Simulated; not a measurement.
GeO$_{2}$ (rutile): measured values beside static-lattice DFT from the program (plane waves, PAW), each functional on its own relaxed cell.

Basis and source of the measured values:
- a: temperature not stated; as given in Shoichiro Saito, Tomoya Ono, Japanese Journal of Applied Physics (2011), arXiv:1008.4998
- c: room temperature; as given in Zenji Hiroi, Progress in Solid State Chemistry (2015), arXiv:1503.02262
- gap: direct (forbidden), UV absorption; temperature not stated; as given in Kelsey A. Mengle, Sieun Chae, Emmanouil Kioupakis, Journal of Applied Physics (2019), arXiv:1905.10301
- C11, C12, C13, C33, C44: temperature not stated; as given in Cem Sevik, Ceyhun Bulutay, Journal of Materials Science (2007), arXiv:cond-mat/0610176

```tsv
quantity	measured	PBE	PBEsol	r²SCAN
a (Å)	4.397	4.488	4.428	4.412
c (Å)	2.862	2.905	2.884	2.871
gap (eV)	4.68	1.22	1.56	2.49
C11 (GPa)	337	–	291	327
C12 (GPa)	188	–	172	185
C13 (GPa)	187	–	167	180
C33 (GPa)	599	–	536	586
C44 (GPa)	162	–	141	157
gap with spin–orbit coupling (eV)	4.68	1.22	1.56	2.50
```

Where the basis is not the static lattice, differences also hold thermal and zero-point effects, which the calculations leave out.

All cells were relaxed under the symmetry of their starts (and spin orders); stability against distortions was not tested throughout. Scalar-relativistic: spin–orbit coupling is off unless named, which matters more the heavier the elements.

Potentials: the earlier of the program's two PAW sets. The files were generated under PBE; for other functionals the program regenerates the frozen cores, and for LDA and PBEsol the local potential too.

The program is a plane-wave DFT code.
